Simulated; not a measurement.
# BNH (doublet): BHLYP, wB97M-V, HSE06 over a scan of the scale of all distances, 6-31G, part 2 of 3

Gaussian basis; 6-31G, all electrons in the functionals.

## 12. wB97M-V, 1.107

Contents of in.yaml:

```yaml
crystal:
  periodic: [false, false, false]
  atoms:
    - {symbol: B, position_ang: [0.000000, 0.000000, 1.276642]}
    - {symbol: N, position_ang: [0.000000, 0.000000, -0.088895]}
    - {symbol: H, position_ang: [0.000000, 0.000000, -1.187747]}
basis:
  gaussian: {orbitals: 6-31G}
magnetization: {spin_polarized: true, initial_magnetization: 1}
hamiltonian: {xc: {name: wB97M-V}}
output: {orbitals: {seedname: orbitals}}
```

Started as:

```
> dft run in.yaml --threads 1 --pin off --events-out ev --progress --plain --max-ram 2393MiB
```

Log:

```text
Functional definition: wB97M-V
  name "wB97M-V"
  cite "Mardirossian & Head-Gordon, J. Chem. Phys. 144, 214110 (2016) doi:10.1063/1.4952647"
  cite "Becke, J. Chem. Phys. 107, 8554 (1997) doi:10.1063/1.475007"
  cite "Vydrov & Van Voorhis, J. Chem. Phys. 133, 244103 (2010) doi:10.1063/1.3521275"
  # Of w^i u^j: cxij and so on, Table III.
  parameter omega = 0.3/bohr
  parameter cx = 0.15
  parameter cx01 = 1.007
  parameter cx10 = 0.259
  parameter css00 = 0.443
  parameter css04 = -1.437
  parameter css10 = -4.535
  parameter css20 = -3.390
  parameter css43 = 4.278
  parameter cos00 = 1.000
  parameter cos10 = 1.358
  parameter cos20 = 2.924
  parameter cos21 = -8.812
  parameter cos60 = -1.390
  parameter cos61 = 9.142
  parameter b = 6.0
  parameter c = 0.01
  gx(w, u) = 1 - cx + cx01*u + cx10*w
  gss(w, u) = css00 + css04*u^4 + css10*w + css20*w^2 + css43*w^4*u^3
  gos(w, u) = cos00 + cos10*w + (cos20 + cos21*u)*w^2 + (cos60 + cos61*u)*w^6
  exchange = spin_sum(e_x_unif_sr(omega)*gx(b97_w, b97_u_x)) + cx*exact_x_sr(omega) + exact_x_lr(omega)
  correlation = spin_sum(e_c_pw_mod_same_spin*gss(b97_w, b97_u_same))
      + integral(e_c_pw_mod_opposite_spin*gos(b97_w_opposite, b97_u_opposite)) + vv10(b, c)
290 factors; integrals over basis functions are off by at most 2.0e-4 eV
91 factors; integrals over basis functions are off by at most 9.0e-6 eV
mean field evaluation 1: about -2172.1036 eV, gradient 3.4e1 eV
mean field evaluation 2: about -2162.1149 eV, gradient 5.8e1 eV
mean field evaluation 4: about -2177.8083 eV, gradient 1.1e0 eV
mean field evaluation 8: about -2177.8431 eV, gradient 8.7e-2 eV
mean field evaluation 16: about -2177.8435 eV, gradient 2.6e-5 eV
mean field -2177.84351208 eV, -80.0342728734 hartree, gradient 2.6e-5 eV, S^2 0.775913; 0 other end points of the search recorded, 0 dependent functions left out
reference -2177.84353379 eV, -80.0342736713 hartree; 7, 6 occupied and 13, 14 virtual orbitals, 290 factors
Total energy: -2177.84353379 eV, -80.0342736713 hartree
```

Wall time 2.4 s (1 thread of Arm Neoverse V2, shared host).

From the report: ⟨S²⟩ of the determinant 0.776 (pure doublet: 0.75).

From 1.000: +68.7 kJ/mol.

## 13. wB97M-V, 1.313

Contents of in.yaml:

```yaml
crystal:
  periodic: [false, false, false]
  atoms:
    - {symbol: B, position_ang: [0.000000, 0.000000, 1.514211]}
    - {symbol: N, position_ang: [0.000000, 0.000000, -0.105438]}
    - {symbol: H, position_ang: [0.000000, 0.000000, -1.408773]}
basis:
  gaussian: {orbitals: 6-31G}
magnetization: {spin_polarized: true, initial_magnetization: 1}
hamiltonian: {xc: {name: wB97M-V}}
output: {forces: true, orbitals: {seedname: orbitals}}
```

Same command.

Log:

```text
Functional definition: wB97M-V
  name "wB97M-V"
  cite "Mardirossian & Head-Gordon, J. Chem. Phys. 144, 214110 (2016) doi:10.1063/1.4952647"
  cite "Becke, J. Chem. Phys. 107, 8554 (1997) doi:10.1063/1.475007"
  cite "Vydrov & Van Voorhis, J. Chem. Phys. 133, 244103 (2010) doi:10.1063/1.3521275"
  # Of w^i u^j: cxij and so on, Table III.
  parameter omega = 0.3/bohr
  parameter cx = 0.15
  parameter cx01 = 1.007
  parameter cx10 = 0.259
  parameter css00 = 0.443
  parameter css04 = -1.437
  parameter css10 = -4.535
  parameter css20 = -3.390
  parameter css43 = 4.278
  parameter cos00 = 1.000
  parameter cos10 = 1.358
  parameter cos20 = 2.924
  parameter cos21 = -8.812
  parameter cos60 = -1.390
  parameter cos61 = 9.142
  parameter b = 6.0
  parameter c = 0.01
  gx(w, u) = 1 - cx + cx01*u + cx10*w
  gss(w, u) = css00 + css04*u^4 + css10*w + css20*w^2 + css43*w^4*u^3
  gos(w, u) = cos00 + cos10*w + (cos20 + cos21*u)*w^2 + (cos60 + cos61*u)*w^6
  exchange = spin_sum(e_x_unif_sr(omega)*gx(b97_w, b97_u_x)) + cx*exact_x_sr(omega) + exact_x_lr(omega)
  correlation = spin_sum(e_c_pw_mod_same_spin*gss(b97_w, b97_u_same))
      + integral(e_c_pw_mod_opposite_spin*gos(b97_w_opposite, b97_u_opposite)) + vv10(b, c)
290 factors; integrals over basis functions are off by at most 2.3e-4 eV
91 factors; integrals over basis functions are off by at most 1.0e-5 eV
mean field evaluation 1: about -2166.4329 eV, gradient 3.7e1 eV
mean field evaluation 2: about -2128.7267 eV, gradient 9.0e1 eV
mean field evaluation 4: about -2174.0259 eV, gradient 1.5e0 eV
mean field evaluation 8: about -2174.1559 eV, gradient 2.8e-1 eV
mean field evaluation 16: about -2174.1586 eV, gradient 1.0e-3 eV
mean field evaluation 32: about -2173.2396 eV, gradient 1.1e1 eV
mean field -2174.83696081 eV, -79.9237841525 hartree, gradient 4.8e-6 eV, S^2 0.757362; 4 other end points of the search recorded, 0 dependent functions left out
the calculation of the forces begins
reference -2174.83698346 eV, -79.9237849846 hartree; 7, 6 occupied and 13, 14 virtual orbitals, 290 factors
Total energy: -2174.83698346 eV, -79.9237849846 hartree
Atom 0 at     0.000000     0.000000     1.514211 Å, force     0.000000     0.000000    -3.981657 eV/Å
Atom 1 at     0.000000     0.000000    -0.105438 Å, force     0.000000    -0.000000    -1.334281 eV/Å
Atom 2 at     0.000000     0.000000    -1.408773 Å, force    -0.000000     0.000000     5.315939 eV/Å
Dipole moment:     0.000000    -0.000000    -0.457371 e Å
```

It took 3.2 s on 1 thread of Arm Neoverse V2, shared host.

From the report: ⟨S²⟩ of the determinant 0.757 (pure doublet: 0.75).

From 1.000: +358.8 kJ/mol.

## 14. wB97M-V, 1.476

Contents of in.yaml:

```yaml
crystal:
  periodic: [false, false, false]
  atoms:
    - {symbol: B, position_ang: [0.000000, 0.000000, 1.702190]}
    - {symbol: N, position_ang: [0.000000, 0.000000, -0.118527]}
    - {symbol: H, position_ang: [0.000000, 0.000000, -1.583662]}
basis:
  gaussian: {orbitals: 6-31G}
magnetization: {spin_polarized: true, initial_magnetization: 1}
hamiltonian: {xc: {name: wB97M-V}}
output: {forces: true, orbitals: {seedname: orbitals}}
```

The command is unchanged.

Log:

```text
Functional definition: wB97M-V
  name "wB97M-V"
  cite "Mardirossian & Head-Gordon, J. Chem. Phys. 144, 214110 (2016) doi:10.1063/1.4952647"
  cite "Becke, J. Chem. Phys. 107, 8554 (1997) doi:10.1063/1.475007"
  cite "Vydrov & Van Voorhis, J. Chem. Phys. 133, 244103 (2010) doi:10.1063/1.3521275"
  # Of w^i u^j: cxij and so on, Table III.
  parameter omega = 0.3/bohr
  parameter cx = 0.15
  parameter cx01 = 1.007
  parameter cx10 = 0.259
  parameter css00 = 0.443
  parameter css04 = -1.437
  parameter css10 = -4.535
  parameter css20 = -3.390
  parameter css43 = 4.278
  parameter cos00 = 1.000
  parameter cos10 = 1.358
  parameter cos20 = 2.924
  parameter cos21 = -8.812
  parameter cos60 = -1.390
  parameter cos61 = 9.142
  parameter b = 6.0
  parameter c = 0.01
  gx(w, u) = 1 - cx + cx01*u + cx10*w
  gss(w, u) = css00 + css04*u^4 + css10*w + css20*w^2 + css43*w^4*u^3
  gos(w, u) = cos00 + cos10*w + (cos20 + cos21*u)*w^2 + (cos60 + cos61*u)*w^6
  exchange = spin_sum(e_x_unif_sr(omega)*gx(b97_w, b97_u_x)) + cx*exact_x_sr(omega) + exact_x_lr(omega)
  correlation = spin_sum(e_c_pw_mod_same_spin*gss(b97_w, b97_u_same))
      + integral(e_c_pw_mod_opposite_spin*gos(b97_w_opposite, b97_u_opposite)) + vv10(b, c)
290 factors; integrals over basis functions are off by at most 2.4e-4 eV
91 factors; integrals over basis functions are off by at most 1.0e-5 eV
mean field evaluation 1: about -2170.7040 eV, gradient 2.0e1 eV
mean field evaluation 2: about -2167.2628 eV, gradient 3.4e1 eV
mean field evaluation 4: about -2173.0663 eV, gradient 4.9e-1 eV
mean field evaluation 8: about -2173.0732 eV, gradient 6.0e-2 eV
mean field evaluation 16: about -2173.0735 eV, gradient 3.5e-4 eV
mean field -2173.07353262 eV, -79.8589793618 hartree, gradient 2.5e-5 eV, S^2 0.772217; 0 other end points of the search recorded, 0 dependent functions left out
the calculation of the forces begins
reference -2173.07355614 eV, -79.8589802259 hartree; 7, 6 occupied and 13, 14 virtual orbitals, 290 factors
Total energy: -2173.07355614 eV, -79.8589802259 hartree
Atom 0 at     0.000000     0.000000     1.702190 Å, force    -0.000000     0.000000    -4.662871 eV/Å
Atom 1 at     0.000000     0.000000    -0.118527 Å, force    -0.000000    -0.000000    -0.588327 eV/Å
Atom 2 at     0.000000     0.000000    -1.583662 Å, force     0.000000     0.000000     5.251197 eV/Å
Dipole moment:     0.000000     0.000000    -0.174618 e Å
```

Wall time 1.8 s (1 thread of Arm Neoverse V2, shared host).

From the report: ⟨S²⟩ of the determinant 0.772 (pure doublet: 0.75).

From 1.000: +529.0 kJ/mol.

## 15. wB97M-V, 1.765

Contents of in.yaml:

```yaml
crystal:
  periodic: [false, false, false]
  atoms:
    - {symbol: B, position_ang: [0.000000, 0.000000, 2.035477]}
    - {symbol: N, position_ang: [0.000000, 0.000000, -0.141735]}
    - {symbol: H, position_ang: [0.000000, 0.000000, -1.893743]}
basis:
  gaussian: {orbitals: 6-31G}
magnetization: {spin_polarized: true, initial_magnetization: 1}
hamiltonian: {xc: {name: wB97M-V}}
output: {forces: true, orbitals: {seedname: orbitals}}
```

Launched as before.

Log:

```text
Functional definition: wB97M-V
  name "wB97M-V"
  cite "Mardirossian & Head-Gordon, J. Chem. Phys. 144, 214110 (2016) doi:10.1063/1.4952647"
  cite "Becke, J. Chem. Phys. 107, 8554 (1997) doi:10.1063/1.475007"
  cite "Vydrov & Van Voorhis, J. Chem. Phys. 133, 244103 (2010) doi:10.1063/1.3521275"
  # Of w^i u^j: cxij and so on, Table III.
  parameter omega = 0.3/bohr
  parameter cx = 0.15
  parameter cx01 = 1.007
  parameter cx10 = 0.259
  parameter css00 = 0.443
  parameter css04 = -1.437
  parameter css10 = -4.535
  parameter css20 = -3.390
  parameter css43 = 4.278
  parameter cos00 = 1.000
  parameter cos10 = 1.358
  parameter cos20 = 2.924
  parameter cos21 = -8.812
  parameter cos60 = -1.390
  parameter cos61 = 9.142
  parameter b = 6.0
  parameter c = 0.01
  gx(w, u) = 1 - cx + cx01*u + cx10*w
  gss(w, u) = css00 + css04*u^4 + css10*w + css20*w^2 + css43*w^4*u^3
  gos(w, u) = cos00 + cos10*w + (cos20 + cos21*u)*w^2 + (cos60 + cos61*u)*w^6
  exchange = spin_sum(e_x_unif_sr(omega)*gx(b97_w, b97_u_x)) + cx*exact_x_sr(omega) + exact_x_lr(omega)
  correlation = spin_sum(e_c_pw_mod_same_spin*gss(b97_w, b97_u_same))
      + integral(e_c_pw_mod_opposite_spin*gos(b97_w_opposite, b97_u_opposite)) + vv10(b, c)
290 factors; integrals over basis functions are off by at most 2.0e-4 eV
91 factors; integrals over basis functions are off by at most 1.4e-5 eV
mean field evaluation 1: about -2165.5805 eV, gradient 2.6e1 eV
mean field evaluation 2: about -2130.3280 eV, gradient 7.8e1 eV
mean field evaluation 4: about -2170.0730 eV, gradient 1.4e0 eV
mean field evaluation 8: about -2170.2199 eV, gradient 7.3e-1 eV
mean field evaluation 16: about -2170.3660 eV, gradient 2.6e-5 eV
mean field evaluation 32: about -2170.3660 eV, gradient 4.5e-3 eV
mean field evaluation 64: about -2166.4967 eV, gradient 6.4e0 eV
mean field -2170.36600059 eV, -79.7594793947 hartree, gradient 4.2e-6 eV, S^2 1.448309; 5 other end points of the search recorded, 0 dependent functions left out
the calculation of the forces begins
reference -2170.36602555 eV, -79.7594803121 hartree; 7, 6 occupied and 13, 14 virtual orbitals, 290 factors
Total energy: -2170.36602555 eV, -79.7594803121 hartree
Atom 0 at     0.000000     0.000000     2.035477 Å, force     0.000000    -0.000000    -2.474205 eV/Å
Atom 1 at     0.000000     0.000000    -0.141735 Å, force    -0.000000    -0.000000    -0.841617 eV/Å
Atom 2 at     0.000000     0.000000    -1.893743 Å, force     0.000000     0.000000     3.315822 eV/Å
Dipole moment:    -0.000000     0.000000     0.079379 e Å
```

Run time: 4 s. Hardware: 1 thread of Arm Neoverse V2, shared host.

From the report: ⟨S²⟩ of the determinant 1.448 (pure doublet: 0.75). The determinant is far from a pure spin state, so its energy mixes those of several spin states (harmless only where they are near-degenerate, as at dissociation).

From 1.000: +790.2 kJ/mol.

## 16. wB97M-V, 1.983

Contents of in.yaml:

```yaml
crystal:
  periodic: [false, false, false]
  atoms:
    - {symbol: B, position_ang: [0.000000, 0.000000, 2.286885]}
    - {symbol: N, position_ang: [0.000000, 0.000000, -0.159241]}
    - {symbol: H, position_ang: [0.000000, 0.000000, -2.127644]}
basis:
  gaussian: {orbitals: 6-31G}
magnetization: {spin_polarized: true, initial_magnetization: 1}
hamiltonian: {xc: {name: wB97M-V}}
output: {orbitals: {seedname: orbitals}}
```

Same command.

Log:

```text
Functional definition: wB97M-V
  name "wB97M-V"
  cite "Mardirossian & Head-Gordon, J. Chem. Phys. 144, 214110 (2016) doi:10.1063/1.4952647"
  cite "Becke, J. Chem. Phys. 107, 8554 (1997) doi:10.1063/1.475007"
  cite "Vydrov & Van Voorhis, J. Chem. Phys. 133, 244103 (2010) doi:10.1063/1.3521275"
  # Of w^i u^j: cxij and so on, Table III.
  parameter omega = 0.3/bohr
  parameter cx = 0.15
  parameter cx01 = 1.007
  parameter cx10 = 0.259
  parameter css00 = 0.443
  parameter css04 = -1.437
  parameter css10 = -4.535
  parameter css20 = -3.390
  parameter css43 = 4.278
  parameter cos00 = 1.000
  parameter cos10 = 1.358
  parameter cos20 = 2.924
  parameter cos21 = -8.812
  parameter cos60 = -1.390
  parameter cos61 = 9.142
  parameter b = 6.0
  parameter c = 0.01
  gx(w, u) = 1 - cx + cx01*u + cx10*w
  gss(w, u) = css00 + css04*u^4 + css10*w + css20*w^2 + css43*w^4*u^3
  gos(w, u) = cos00 + cos10*w + (cos20 + cos21*u)*w^2 + (cos60 + cos61*u)*w^6
  exchange = spin_sum(e_x_unif_sr(omega)*gx(b97_w, b97_u_x)) + cx*exact_x_sr(omega) + exact_x_lr(omega)
  correlation = spin_sum(e_c_pw_mod_same_spin*gss(b97_w, b97_u_same))
      + integral(e_c_pw_mod_opposite_spin*gos(b97_w_opposite, b97_u_opposite)) + vv10(b, c)
290 factors; integrals over basis functions are off by at most 1.9e-4 eV
91 factors; integrals over basis functions are off by at most 1.7e-5 eV
mean field evaluation 1: about -2162.2246 eV, gradient 2.9e1 eV
mean field evaluation 2: about -2093.7981 eV, gradient 8.5e1 eV
mean field evaluation 4: about -2168.1489 eV, gradient 3.1e0 eV
mean field evaluation 8: about -2168.0140 eV, gradient 3.6e0 eV
mean field evaluation 16: about -2169.4633 eV, gradient 3.8e-4 eV
mean field evaluation 32: about -2169.6746 eV, gradient 6.0e-6 eV
mean field evaluation 64: about -2169.6425 eV, gradient 3.2e-1 eV
mean field -2169.67456689 eV, -79.7340696748 hartree, gradient 4.5e-6 eV, S^2 2.086159; 3 other end points of the search recorded, 0 dependent functions left out
reference -2169.67459241 eV, -79.7340706129 hartree; 7, 6 occupied and 13, 14 virtual orbitals, 290 factors
Total energy: -2169.67459241 eV, -79.7340706129 hartree
```

It took 4.5 s on 1 thread of Arm Neoverse V2, shared host.

From the report: ⟨S²⟩ of the determinant 2.086 (pure doublet: 0.75). The determinant is far from a pure spin state, so its energy mixes those of several spin states (harmless only where they are near-degenerate, as at dissociation).

From 1.000: +856.9 kJ/mol.

## 17. wB97M-V, 2.402

Contents of in.yaml:

```yaml
crystal:
  periodic: [false, false, false]
  atoms:
    - {symbol: B, position_ang: [0.000000, 0.000000, -2.770094]}
    - {symbol: N, position_ang: [0.000000, 0.000000, 0.192888]}
    - {symbol: H, position_ang: [0.000000, 0.000000, 2.577207]}
basis:
  gaussian: {orbitals: 6-31G}
magnetization: {spin_polarized: true, initial_magnetization: 1}
hamiltonian: {xc: {name: wB97M-V}}
output: {forces: true, orbitals: {seedname: orbitals}}
```

Launched as before.

Log:

```text
Functional definition: wB97M-V
  name "wB97M-V"
  cite "Mardirossian & Head-Gordon, J. Chem. Phys. 144, 214110 (2016) doi:10.1063/1.4952647"
  cite "Becke, J. Chem. Phys. 107, 8554 (1997) doi:10.1063/1.475007"
  cite "Vydrov & Van Voorhis, J. Chem. Phys. 133, 244103 (2010) doi:10.1063/1.3521275"
  # Of w^i u^j: cxij and so on, Table III.
  parameter omega = 0.3/bohr
  parameter cx = 0.15
  parameter cx01 = 1.007
  parameter cx10 = 0.259
  parameter css00 = 0.443
  parameter css04 = -1.437
  parameter css10 = -4.535
  parameter css20 = -3.390
  parameter css43 = 4.278
  parameter cos00 = 1.000
  parameter cos10 = 1.358
  parameter cos20 = 2.924
  parameter cos21 = -8.812
  parameter cos60 = -1.390
  parameter cos61 = 9.142
  parameter b = 6.0
  parameter c = 0.01
  gx(w, u) = 1 - cx + cx01*u + cx10*w
  gss(w, u) = css00 + css04*u^4 + css10*w + css20*w^2 + css43*w^4*u^3
  gos(w, u) = cos00 + cos10*w + (cos20 + cos21*u)*w^2 + (cos60 + cos61*u)*w^6
  exchange = spin_sum(e_x_unif_sr(omega)*gx(b97_w, b97_u_x)) + cx*exact_x_sr(omega) + exact_x_lr(omega)
  correlation = spin_sum(e_c_pw_mod_same_spin*gss(b97_w, b97_u_same))
      + integral(e_c_pw_mod_opposite_spin*gos(b97_w_opposite, b97_u_opposite)) + vv10(b, c)
290 factors; integrals over basis functions are off by at most 2.3e-4 eV
91 factors; integrals over basis functions are off by at most 2.5e-5 eV
mean field evaluation 1: about -2156.4176 eV, gradient 3.5e1 eV
mean field evaluation 2: about -2067.2752 eV, gradient 8.9e1 eV
mean field evaluation 4: about -2163.4798 eV, gradient 1.5e1 eV
mean field evaluation 8: about -2165.1148 eV, gradient 6.5e0 eV
mean field evaluation 16: about -2168.9404 eV, gradient 5.8e-4 eV
mean field evaluation 32: about -2169.1124 eV, gradient 1.3e-4 eV
mean field evaluation 64: about -2169.0249 eV, gradient 1.0e0 eV
mean field -2169.11243941 eV, -79.7134118712 hartree, gradient 2.9e-6 eV, S^2 2.490472; 3 other end points of the search recorded, 0 dependent functions left out
the calculation of the forces begins
reference -2169.11246655 eV, -79.7134128685 hartree; 7, 6 occupied and 13, 14 virtual orbitals, 290 factors
Total energy: -2169.11246655 eV, -79.7134128685 hartree
Atom 0 at     0.000000     0.000000    -2.770094 Å, force     0.000000    -0.000000     0.437687 eV/Å
Atom 1 at     0.000000     0.000000     0.192888 Å, force     0.000000    -0.000000    -0.128779 eV/Å
Atom 2 at     0.000000     0.000000     2.577207 Å, force    -0.000000     0.000000    -0.308908 eV/Å
Dipole moment:     0.000000     0.000000    -0.214440 e Å
```

Wall time 5.5 s (1 thread of Arm Neoverse V2, shared host).

From the report: ⟨S²⟩ of the determinant 2.490 (pure doublet: 0.75). The determinant is far from a pure spin state, so its energy mixes those of several spin states (harmless only where they are near-degenerate, as at dissociation).

From 1.000: +911.1 kJ/mol.

[end of part 2 of 3]
